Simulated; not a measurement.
In DFT-r²SCAN with PAW potentials, Ni in the fcc (Cu type) structure (Fm-3m) relaxes to a = 3.479 Å. Ni has 12 nearest neighbours from 2.46 Å (cuboctahedral).

Electronic character: metallic (no gap). The magnetic state found is ferromagnetic. The net moment is 0.75 μB per atom.

The bulk modulus is 216 GPa. The relaxed-ion elastic constants in GPa are C11 = 309, C12 = 173, C44 = 147. The elastic constants imply a Debye temperature near 517 K.

Measured, for comparison: a (Å) 3.508 [static lattice; 0 K; as given in Daniel Mejia-Rodriguez, S. B. Trickey, Physical review. B. (2018), arXiv:1807.09216] against 3.479; B₀ (GPa) 192 [static lattice; 0 K; as given in Daniel Mejia-Rodriguez, S. B. Trickey, Physical review. B. (2018), arXiv:1807.09216] against 216; C11 (GPa) 261 [0 K or low temperature; 0 K; as given in Changle Li, Song Lu, Levente Vitos, Scripta Materialia (2021), arXiv:2102.01972] against 309. The calculation is for a static lattice.

The r²SCAN relaxation kept the symmetry of its start. Magnetic state: ferromagnetic, chosen from 3 collinear starts compared on coarse meshes (ties went to the first, and starts can fall back to one state), not a proven ground state. Textbook magnetic order: ferromagnetic. Other orbital occupations within this spin state were not tried. For itinerant 3d metals, meta-GGAs of the SCAN family and hybrids are commonly reported to give too large moments. As this level gives no gap, shear constants depend on the k-mesh and smearing (Fermi–Dirac, 0.1 eV here).

Potentials: the later of the program's two PAW sets.
